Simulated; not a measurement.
MoSe₂ in space group P6_3/mmc (No. 194; Mo on 2d, Se on 4f) is relaxed with PBE+D3(BJ) in a plane-wave PAW code. What lattice parameters of the conventional cell result?

a = 3.277 Å, c = 12.733 Å.

Give the free coordinates with the occupied sites.

In one choice of origin and axes:

```json
[
 {"atom": "Mo", "site": "2d", "symmetry": "-6m2", "x": "0.6667", "y": "0.3333", "z": "0.2500"},
 {"atom": "Se", "site": "4f", "symmetry": "3m.", "x": "0.3333", "y": "0.6667", "z": "0.1185"}
]
```

Is it a metal or does it have a gap at this level?

A gap of 0.74 eV, indirect.

Measured, for comparison: gap (eV) 1.09 [bulk 2H; room temperature; as given in Carlos M. O. Bastos, Rafael Besse, Juarez L. F. Da Silva et al., Physical Review Materials (2019), arXiv:1903.08112] against 0.74; a (Å) 3.289 [room temperature; 300 K; as given in arXiv:1605.07067] against 3.277; c (Å) 12.927 [room temperature; 300 K; as given in arXiv:1605.07067] against 12.733. The calculation is for a static lattice.

The PBE+D3(BJ) relaxation kept the symmetry of its start; phonons on a q-mesh show no instability. No spin polarisation was allowed. Scalar-relativistic: spin–orbit coupling is off unless named, which matters more the heavier the elements.

Potentials: the later of the program's two PAW sets.
